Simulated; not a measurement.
According to the unnamed program at the PBEsol level (PAW), Ir in the fcc (Cu type) structure (Fm-3m) relaxes to a = 3.830 Å. Ir has 12 nearest neighbours from 2.71 Å (cuboctahedral).

Electronic character: metallic (no gap). Gap from PBEsol with spin–orbit coupling: none (metallic).

The bulk modulus is 387 GPa. The relaxed-ion elastic constants in GPa are C11 = 647, C12 = 257, C44 = 284. The elastic constants imply a Debye temperature near 448 K.

Measured, for comparison: a (Å) 3.831 [static lattice; 0 K; as given in Daniel Mejia-Rodriguez, S. B. Trickey, Physical review. B. (2018), arXiv:1807.09216] against 3.830; B₀ (GPa) 365 [static lattice; 0 K; as given in H. Levämäki, M. P. J. Punkkinen, K. Kokko et al., Physical Review B (2014), arXiv:1402.3671] against 387; C11 (GPa) 590 [temperature not stated; as given in Michael J. Mehl, Dimitrios A. Papaconstantopoulos, Physical review. B, Condensed matter (1996), arXiv:mtrl-th/9602003] against 647. The calculation is for a static lattice.

Symmetry was held in the PBEsol relaxation. The run is not spin-polarised. As this level gives no gap, shear constants depend on the k-mesh and smearing (Fermi–Dirac, 0.1 eV here). Scalar-relativistic: spin–orbit coupling is off unless named, which matters more the heavier the elements.

Potentials: the earlier of the program's two PAW sets. The files were generated under PBE; for other functionals the program regenerates the frozen cores, and for LDA and PBEsol the local potential too.
